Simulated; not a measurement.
# AlC (quartet): correlated methods under varied settings at distance Al1–C2 = 1.807 Å

Aim: run AlC (quartet) at one geometry under a spread of methods and options, and see what each costs and gives.

The runs use an electronic-structure code, Gaussian basis; the settings change from run to run.

10 further runs of the same task are left out: 1 for a mislabelled method, 7 that didn't finish, 2 set aside as unsound or not needed.

## 1. The geometry

The geometry derives from a PBE0/def2-TZVP stationary point (not a proven minimum). One bond is set to the value named and the two fragments are kept rigid.

2 atoms, charge 0, spin multiplicity 4.

Atoms are counted from 1 here; the program's logs count them from 0.

Bond lengths: Al1–C2 1.807 Å.

## 2. CCSD on UHF/def2-SVPD

in.yaml reads:

```yaml
crystal:
  periodic: [false, false, false]
  atoms:
    - {symbol: Al, position_ang: [0.000000, 0.000000, 0.000000]}
    - {symbol: C, position_ang: [0.000000, 0.000000, 1.807000]}
basis:
  gaussian: {orbitals: def2-SVPD}
magnetization: {spin_polarized: true, initial_magnetization: 3}
correlation: {method: ccsd, electrons: outside_noble_gas, diis_vectors: 12}
accuracy: high
scf: {lower_state_search: light}
output: {forces: true}
```

Command:

```bash
$ dft run in.yaml --threads 1 --pin off --events-out ev --progress --plain --max-ram 2393MiB
```

The program printed:

```text
Functional definition: HF
  name "HF"
  cite "Fock, Z. Phys. 61, 126 (1930) doi:10.1007/BF01340294"
  parent pbe
  exchange = exact_x
  correlation = 0
766 factors; integrals over basis functions are off by at most 3.7e-9 eV
mean field evaluation 1: about -7604.9637 eV, gradient 9.4e0 eV
mean field evaluation 2: about -7604.9967 eV, gradient 9.3e0 eV
mean field evaluation 4: about -7606.0505 eV, gradient 1.9e0 eV
mean field evaluation 8: about -7606.3113 eV, gradient 3.0e-1 eV
mean field evaluation 16: about -7606.3158 eV, gradient 2.9e-8 eV
mean field evaluation 32: about -7606.3086 eV, gradient 1.4e-1 eV
mean field evaluation 64: about -7603.8294 eV, gradient 2.0e0 eV
mean field evaluation 96: about -7602.9457 eV, gradient 4.4e-3 eV
mean field evaluation 128: about -7604.0490 eV, gradient 5.4e-1 eV
mean field evaluation 160: about -7602.0425 eV, gradient 1.4e-3 eV
mean field -7606.31583827 eV, -279.5269513103 hartree, gradient 9.7e-9 eV, S^2 3.758485; 7 other end points of the search recorded, 0 dependent functions left out
determinant -7606.31583827 eV, -279.5269513103 hartree, with singles and doubles -7610.04899101 eV, -279.6641421433 hartree
determinant -7604.09353880 eV, -279.4452833110 hartree, with singles and doubles -7607.92284172 eV, -279.5860075980 hartree
determinant -7602.94567583 eV, -279.4031001251 hartree, with singles and doubles -7606.94300340 eV, -279.5499992038 hartree
6 core orbitals not correlated: weight in the atoms' cores, before any rotation towards them, 1.000 or more for the frozen orbitals, at most 0.000 for the correlated occupied ones
reference -7606.31583827 eV, -279.5269513103 hartree; 5, 2 occupied and 33, 36 virtual orbitals, 766 factors
second order -2.89333945 eV of doubles, -0.00000000 eV of singles
cycle   1  -3.73269105 eV  change   -1.4e-1 eV  update   2.4e-2
cycle   2  -3.74718165 eV  change   -1.4e-2 eV  update   9.6e-3
cycle   3  -3.75686687 eV  change   -9.7e-3 eV  update   4.9e-3
cycle   4  -3.76156342 eV  change   -4.7e-3 eV  update   2.8e-3
cycle   5  -3.76438922 eV  change   -2.8e-3 eV  update   1.5e-3
cycle   6  -3.76581685 eV  change   -1.4e-3 eV  update   7.2e-4
cycle   7  -3.76609465 eV  change   -2.8e-4 eV  update   3.0e-4
cycle   8  -3.76629740 eV  change   -2.0e-4 eV  update   1.2e-4
cycle   9  -3.76635040 eV  change   -5.3e-5 eV  update   4.1e-5
cycle  10  -3.76635658 eV  change   -6.2e-6 eV  update   1.6e-5
cycle  11  -3.76636009 eV  change   -3.5e-6 eV  update   6.4e-6
cycle  12  -3.76635770 eV  change    2.4e-6 eV  update   2.7e-6
cycle  13  -3.76635802 eV  change   -3.2e-7 eV  update   9.7e-7
cycle  14  -3.76635795 eV  change    7.6e-8 eV  update   3.6e-7
cycle  15  -3.76635792 eV  change    3.0e-8 eV  update   1.6e-7
cycle  16  -3.76635795 eV  change   -3.7e-8 eV  update   7.7e-8
cycle  17  -3.76635801 eV  change   -6.1e-8 eV  update   4.7e-8
cycle  18  -3.76635790 eV  change    1.2e-7 eV  update   1.1e-7
cycle  19  -3.76635796 eV  change   -6.1e-8 eV  update   4.5e-8
cycle  20  -3.76635798 eV  change   -1.8e-8 eV  update   1.9e-8
cycle  21  -3.76635797 eV  change   7.0e-10 eV  update   7.5e-9
cycle  22  -3.76635797 eV  change    6.9e-9 eV  update   4.1e-9
cycle  23  -3.76635797 eV  change   9.1e-10 eV  update   1.8e-9
cycle  24  -3.76635797 eV  change  -8.9e-10 eV  update  6.6e-10
cycle  25  -3.76635797 eV  change  -3.3e-10 eV  update  2.4e-10
the calculation of the forces begins
Total energy: -7610.08219623 eV, -279.6653624126 hartree
Atom 0 at     0.000000     0.000000     0.000000 Å, force    -0.000000    -0.000000    -3.343558 eV/Å
Atom 1 at     0.000000     0.000000     1.807000 Å, force     0.000000     0.000000     3.343558 eV/Å
Dipole moment:    -0.000000    -0.000000    -0.196350 e Å
```

Wall time 6 s (1 thread of Arm Neoverse V1, shared host).

From the report: ⟨S²⟩ of the determinant 3.758 (pure quartet: 3.75); correlation -3.7664 eV; T1 0.051; largest double amplitude 0.10.

## 3. BCCD/def2-SVP

in.yaml reads:

```yaml
crystal:
  periodic: [false, false, false]
  atoms:
    - {symbol: Al, position_ang: [0.000000, 0.000000, 0.000000]}
    - {symbol: C, position_ang: [0.000000, 0.000000, 1.807000]}
basis:
  gaussian: {orbitals: def2-SVP}
magnetization: {spin_polarized: true, initial_magnetization: 3}
hamiltonian: {xc: {name: r2SCAN}}
correlation: {method: bccd, electrons: valence}
accuracy: high
output: {forces: true}
```

Same command.

The program printed:

```text
Functional definition: r2SCAN
  name "r2SCAN"
  cite "Furness, Kaplan, Ning, Perdew & Sun, J. Phys. Chem. Lett. 11, 8208 (2020) doi:10.1021/acs.jpclett.0c02405"
  cite "Furness, Kaplan, Ning, Perdew & Sun, J. Phys. Chem. Lett. 11, 9248 (2020) doi:10.1021/acs.jpclett.0c03077"
  parent r2scan
  parameter k0 = 0.174
  parameter k1 = 0.065
  parameter a1 = 4.9479
  exchange = r2scan_x(k0 = k0, k1 = k1, a1 = a1)
  correlation = r2scan_c
567 factors; integrals over basis functions are off by at most 3.8e-9 eV
mean field evaluation 1: about -7617.9783 eV, gradient 2.5e1 eV
mean field evaluation 2: about -7617.9770 eV, gradient 2.5e1 eV
mean field evaluation 4: about -7623.2449 eV, gradient 2.9e0 eV
mean field evaluation 8: about -7623.5458 eV, gradient 6.3e-2 eV
mean field evaluation 16: about -7623.5511 eV, gradient 5.6e-5 eV
mean field evaluation 32: about -7623.5241 eV, gradient 5.9e-1 eV
mean field -7623.55110029 eV, -280.1603355072 hartree, gradient 8.5e-9 eV, S^2 3.755028; 2 other end points of the search recorded, 0 dependent functions left out
6 core orbitals not correlated: weight in the atoms' cores, before any rotation towards them, 1.000 or more for the frozen orbitals, at most 0.000 for the correlated occupied ones
reference -7605.82661640 eV, -279.5089727382 hartree; 5, 2 occupied and 21, 24 virtual orbitals, 567 factors
second order -3.19104973 eV of doubles, -0.15853927 eV of singles
cycle   1  -3.71832816 eV  change   -3.6e-1 eV  update   6.8e-2
cycle   2  -3.89648581 eV  change   -1.8e-1 eV  update   2.9e-2
cycle   3  -3.93913200 eV  change   -4.3e-2 eV  update   1.2e-2
cycle   4  -3.94168052 eV  change   -2.5e-3 eV  update   4.2e-3
cycle   5  -3.94143067 eV  change    2.5e-4 eV  update   1.6e-3
cycle   6  -3.94160393 eV  change   -1.7e-4 eV  update   7.6e-4
cycle   7  -3.94160267 eV  change    1.3e-6 eV  update   2.6e-4
cycle   8  -3.94162208 eV  change   -1.9e-5 eV  update   7.0e-5
cycle   9  -3.94161989 eV  change    2.2e-6 eV  update   2.7e-5
cycle  10  -3.94161814 eV  change    1.8e-6 eV  update   1.2e-5
cycle  11  -3.94161724 eV  change    8.9e-7 eV  update   5.5e-6
cycle  12  -3.94161885 eV  change   -1.6e-6 eV  update   2.4e-6
cycle  13  -3.94161805 eV  change    8.0e-7 eV  update   1.3e-6
cycle  14  -3.94161754 eV  change    5.1e-7 eV  update   8.5e-7
cycle  15  -3.94161722 eV  change    3.2e-7 eV  update   4.0e-7
cycle  16  -3.94161727 eV  change   -5.2e-8 eV  update   2.1e-7
cycle  17  -3.94161740 eV  change   -1.3e-7 eV  update   8.6e-8
cycle  18  -3.94161731 eV  change    8.9e-8 eV  update   4.2e-8
cycle  19  -3.94161728 eV  change    2.3e-8 eV  update   2.3e-8
cycle  20  -3.94161720 eV  change    8.7e-8 eV  update   7.4e-8
cycle  21  -3.94161716 eV  change    4.2e-8 eV  update   3.2e-8
cycle  22  -3.94161716 eV  change   -4.4e-9 eV  update   9.1e-9
cycle  23  -3.94161716 eV  change   -1.6e-9 eV  update   4.1e-9
cycle  24  -3.94161716 eV  change   7.5e-10 eV  update   1.6e-9
cycle  25  -3.94161716 eV  change    1.1e-9 eV  update  6.5e-10
cycle  26  -3.94161716 eV  change   2.0e-10 eV  update  2.6e-10
the calculation of the forces begins
Total energy: -7609.76823356 eV, -279.6538244971 hartree
Atom 0 at     0.000000     0.000000     0.000000 Å, force    -0.000000    -0.000000    -3.174033 eV/Å
Atom 1 at     0.000000     0.000000     1.807000 Å, force     0.000000     0.000000     3.174033 eV/Å
Dipole moment:    -0.000000    -0.000000    -0.148238 e Å
```

Run time: 13 s. Hardware: 1 thread of Arm Neoverse V1, shared host.

From the report: ⟨S²⟩ of the determinant 3.755 (pure quartet: 3.75); correlation -3.9416 eV; largest double amplitude 0.10.

## 4. CCSDT on ROHF/def2-mTZVP

in.yaml reads:

```yaml
crystal:
  periodic: [false, false, false]
  atoms:
    - {symbol: Al, position_ang: [0.000000, 0.000000, 0.000000]}
    - {symbol: C, position_ang: [0.000000, 0.000000, 1.807000]}
basis:
  gaussian: {orbitals: def2-mTZVP}
magnetization: {spin_polarized: false, initial_magnetization: 3}
correlation: {method: ccsdt, electrons: valence, diis_vectors: 2}
accuracy: high
```

The command is unchanged.

The program printed:

```text
Functional definition: HF
  name "HF"
  cite "Fock, Z. Phys. 61, 126 (1930) doi:10.1007/BF01340294"
  parent pbe
  exchange = exact_x
  correlation = 0
693 factors; integrals over basis functions are off by at most 3.1e-9 eV
mean field evaluation 1: about -7608.0114 eV, gradient 1.1e1 eV
mean field evaluation 2: about -7608.0609 eV, gradient 1.1e1 eV
mean field evaluation 4: about -7609.1051 eV, gradient 3.2e0 eV
mean field evaluation 8: about -7609.5381 eV, gradient 1.4e0 eV
mean field evaluation 16: about -7609.5831 eV, gradient 7.5e-8 eV
mean field evaluation 32: about -7609.5819 eV, gradient 2.1e-1 eV
mean field evaluation 64: about -7603.3354 eV, gradient 2.3e1 eV
mean field evaluation 96: about -7606.8873 eV, gradient 4.7e-5 eV
mean field evaluation 128: about -7605.5005 eV, gradient 9.0e-2 eV
mean field evaluation 160: about -7606.8686 eV, gradient 6.3e-1 eV
mean field evaluation 192: about -7605.5005 eV, gradient 2.5e-4 eV
mean field evaluation 224: about -7605.2332 eV, gradient 3.6e-2 eV
mean field evaluation 256: about -7603.9811 eV, gradient 1.3e-1 eV
mean field evaluation 288: about -7605.2778 eV, gradient 6.6e-1 eV
mean field evaluation 320: about -7605.2710 eV, gradient 7.9e-1 eV
mean field -7609.58308473 eV, -279.6470204032 hartree, gradient 2.2e-8 eV, S^2 3.750000; 6 other end points of the search recorded, 0 dependent functions left out
mean field evaluation 352: about -7609.6342 eV, gradient 1.4e-1 eV
mean field evaluation 384: about -7606.9555 eV, gradient 2.2e0 eV
determinant -7609.58308473 eV, -279.6470204032 hartree, with singles and doubles -7613.26298864 eV, -279.7822543774 hartree
determinant -7606.88734419 eV, -279.5479537654 hartree, with singles and doubles -7610.98302704 eV, -279.6984673341 hartree
6 core orbitals not correlated: weight in the atoms' cores, before any rotation towards them, 1.000 or more for the frozen orbitals, at most 0.000 for the correlated occupied ones
reference -7609.58308473 eV, -279.6470204032 hartree; 5, 2 occupied and 30, 33 virtual orbitals, 693 factors
second order -2.80015534 eV of doubles, -0.03568691 eV of singles
cycle   1  -3.33743419 eV  change   -5.0e-1 eV  update   8.5e-2
cycle   2  -3.69864677 eV  change   -3.6e-1 eV  update   4.5e-2
cycle   3  -3.76704785 eV  change   -6.8e-2 eV  update   2.9e-2
cycle   4  -3.79824172 eV  change   -3.1e-2 eV  update   2.0e-2
cycle   5  -3.83774203 eV  change   -4.0e-2 eV  update   1.4e-2
cycle   6  -3.83846205 eV  change   -7.2e-4 eV  update   6.9e-3
cycle   7  -3.84296435 eV  change   -4.5e-3 eV  update   4.7e-3
cycle   8  -3.84143708 eV  change    1.5e-3 eV  update   1.9e-3
cycle   9  -3.83968188 eV  change    1.8e-3 eV  update   1.1e-3
cycle  10  -3.83923531 eV  change    4.5e-4 eV  update   5.7e-4
cycle  11  -3.83929415 eV  change   -5.9e-5 eV  update   2.6e-4
cycle  12  -3.83936171 eV  change   -6.8e-5 eV  update   1.9e-4
cycle  13  -3.83936686 eV  change   -5.1e-6 eV  update   1.1e-4
cycle  14  -3.83933937 eV  change    2.7e-5 eV  update   7.6e-5
cycle  15  -3.83926411 eV  change    7.5e-5 eV  update   5.4e-5
cycle  16  -3.83921906 eV  change    4.5e-5 eV  update   3.5e-5
cycle  17  -3.83917003 eV  change    4.9e-5 eV  update   2.5e-5
cycle  18  -3.83912874 eV  change    4.1e-5 eV  update   1.8e-5
cycle  19  -3.83910753 eV  change    2.1e-5 eV  update   1.1e-5
cycle  20  -3.83909887 eV  change    8.7e-6 eV  update   7.7e-6
cycle  21  -3.83909433 eV  change    4.5e-6 eV  update   5.1e-6
cycle  22  -3.83909500 eV  change   -6.8e-7 eV  update   3.7e-6
cycle  23  -3.83909718 eV  change   -2.2e-6 eV  update   3.0e-6
cycle  24  -3.83910062 eV  change   -3.4e-6 eV  update   2.3e-6
cycle  25  -3.83910319 eV  change   -2.6e-6 eV  update   1.8e-6
cycle  26  -3.83910605 eV  change   -2.9e-6 eV  update   1.4e-6
cycle  27  -3.83910812 eV  change   -2.1e-6 eV  update   1.0e-6
cycle  28  -3.83910915 eV  change   -1.0e-6 eV  update   7.3e-7
cycle  29  -3.83910984 eV  change   -6.9e-7 eV  update   5.3e-7
cycle  30  -3.83911027 eV  change   -4.3e-7 eV  update   3.6e-7
cycle  31  -3.83911019 eV  change    8.2e-8 eV  update   2.5e-7
cycle  32  -3.83911007 eV  change    1.2e-7 eV  update   2.1e-7
cycle  33  -3.83910982 eV  change    2.4e-7 eV  update   1.5e-7
cycle  34  -3.83910964 eV  change    1.8e-7 eV  update   1.0e-7
cycle  35  -3.83910950 eV  change    1.4e-7 eV  update   8.2e-8
cycle  36  -3.83910946 eV  change    4.7e-8 eV  update   6.4e-8
cycle  37  -3.83910939 eV  change    6.5e-8 eV  update   5.2e-8
cycle  38  -3.83910935 eV  change    3.9e-8 eV  update   4.2e-8
cycle  39  -3.83910935 eV  change    4.8e-9 eV  update   3.5e-8
cycle  40  -3.83910934 eV  change    1.3e-8 eV  update   2.2e-8
cycle  41  -3.83910932 eV  change    1.8e-8 eV  update   1.4e-8
cycle  42  -3.83910931 eV  change    7.0e-9 eV  update   5.3e-9
cycle  43  -3.83910931 eV  change    3.7e-9 eV  update   2.7e-9
cycle  44  -3.83910930 eV  change    2.2e-9 eV  update   1.4e-9
cycle  45  -3.83910930 eV  change    1.6e-9 eV  update  9.5e-10
cycle  46  -3.83910930 eV  change    1.4e-9 eV  update  6.7e-10
cycle  47  -3.83910930 eV  change   8.4e-10 eV  update  4.7e-10
cycle  48  -3.83910930 eV  change   4.5e-10 eV  update  3.1e-10
Total energy: -7613.42219403 eV, -279.7881050678 hartree
```

Run time: 11 s. Hardware: 1 thread of Arm Neoverse V1, shared host.

From the report: correlation -3.8391 eV; T1 0.062; largest double amplitude 0.10.

[end of part 1 of 2]
